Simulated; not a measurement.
**SVWN5/def2-TZVPPD run of N2 (nitrogen)**

Aim: the vertical ionisation energy of N2 (nitrogen) at SVWN5/def2-TZVPPD, from 2 runs. 

Program for the calculation: unnamed code.

15 further runs of the same task are left out: 15 set aside as unsound or not needed.

**The experiment to reproduce.**

NIST CCCBDB quotes, for the gas: vertical ionisation energy 15.58 eV.

How close the calculation comes is told below.

## Step 1: The structure to begin with

N2: 2 atoms, total charge 0, spin state singlet. SMILES: `N#N`. Geometry: relaxed at PBE0-D4/def2-TZVP.

Bond lengths: N1–N2 1.090 Å.

## Step 2: A single-point energy at SVWN5/def2-TZVPPD

job.yaml

```yaml
crystal:
  periodic: [false, false, false]
  atoms:
    - {symbol: N, position_ang: [0.465500, -0.150300, 0.239800]}
    - {symbol: "N", position_ang: [-0.465500, 0.150300, -0.239800]}
basis:
  gaussian: {orbitals: def2-TZVPPD.json}
hamiltonian: {xc: {name: SVWN5}}
accuracy: high
output: {orbitals: {seedname: orbitals}}
```

The basis set def2-TZVPPD is read from a file made from the Basis Set Exchange's data (not shown).

Launch:

```console
$ dft run job.yaml --threads 1 --pin off --max-ram 3480MiB --events-out events.jsonl --progress --plain --runs-dir runs
```

The log of the run:

```text
Warning: RAYON_NUM_THREADS=1 ignored (pool sized by the plan → 1); use --threads N
Functional definition: SVWN5
  name "SVWN5"
  exchange = slater_x
  correlation = vwn5_c
1022 factors; integrals over basis functions are off by at most 3.0e-9 eV
mean field evaluation 1: about -2955.7442 eV, gradient 3.2e1 eV
mean field evaluation 2: about -2955.8728 eV, gradient 3.0e1 eV
mean field evaluation 4: about -2957.6430 eV, gradient 6.8e-2 eV
mean field evaluation 8: about -2957.6444 eV, gradient 3.5e-4 eV
mean field evaluation 16: about -2957.6444 eV, gradient 7.5e-9 eV
mean field -2957.64438349 eV, -108.6914263300 hartree, gradient 7.5e-9 eV, S^2 0.000000; 0 other end points of the search recorded, 0 dependent functions left out
reference -2957.64438598 eV, -108.6914264213 hartree; 7, 7 occupied and 67, 67 virtual orbitals, 1022 factors
Total energy: -2957.64438598 eV, -108.6914264213 hartree
```

Run time: 1 s. Hardware: 1 thread of Arm Neoverse V1, shared host; peak memory 0.11 GiB.

## Step 3: The doublet cation

job.yaml

```yaml
crystal:
  periodic: [false, false, false]
  atoms:
    - {symbol: "N", position_ang: [0.465500, -0.150300, 0.239800]}
    - {symbol: N, position_ang: [-0.465500, 0.150300, -0.239800]}
basis:
  gaussian: {orbitals: def2-TZVPPD.json}
total_charge: 1
magnetization: {spin_polarized: true, initial_magnetization: 1}
hamiltonian: {xc: {name: SVWN5}}
accuracy: high
output: {orbitals: {seedname: orbitals}}
```

The basis set def2-TZVPPD is read from a file made from the Basis Set Exchange's data (not shown).

Launch:

```console
$ dft run job.yaml --threads 1 --pin off --max-ram 3480MiB --events-out events.jsonl --progress --plain --runs-dir runs
```

The log of the run:

```text
Warning: RAYON_NUM_THREADS=1 ignored (pool sized by the plan → 1); use --threads N
[... 4 set-up lines as earlier in the session ...]
1022 factors; integrals over basis functions are off by at most 3.0e-9 eV
mean field evaluation 1: about -2938.4164 eV, gradient 3.2e1 eV
mean field evaluation 2: about -2940.0807 eV, gradient 2.3e1 eV
mean field evaluation 4: about -2942.0134 eV, gradient 3.5e-2 eV
mean field evaluation 8: about -2942.0148 eV, gradient 6.3e-3 eV
mean field evaluation 16: about -2942.0148 eV, gradient 2.9e-8 eV
mean field -2942.01477132 eV, -108.1170486767 hartree, gradient 1.2e-8 eV, S^2 0.751402; 0 other end points of the search recorded, 0 dependent functions left out
reference -2942.01477290 eV, -108.1170487349 hartree; 7, 6 occupied and 67, 68 virtual orbitals, 1022 factors
Total energy: -2942.01477290 eV, -108.1170487349 hartree
```

Wall time 1.3 s (1 thread of Arm Neoverse V1, shared host); peak memory 0.12 GiB.

## Step 4: Summary of results

At SVWN5/def2-TZVPPD:

```
                                          quantity          value
                          singlet N2: total energy  -108.69143 Eh
                           singlet N2: HOMO energy      -10.41 eV
                           singlet N2: LUMO energy       -2.08 eV
                         singlet N2: HOMO–LUMO gap        8.33 eV
                      doublet cation: total energy  -108.11705 Eh
doublet cation: HOMO energy (highest over α and β)      -22.72 eV
 doublet cation: LUMO energy (lowest over α and β)      -20.99 eV
                              doublet cation: ⟨S²⟩          0.751
vertical ionisation energy (to the doublet cation)      15.630 eV
```

**Reading.** Removing an electron at fixed nuclei costs 15.63 eV (1508 kJ/mol). −ε(HOMO) before ionisation, 10.41 eV, is 5.22 eV below this ionisation energy. The measured vertical value is 15.58 eV (NIST CCCBDB): this level is 0.05 eV (0.3 %) too high.
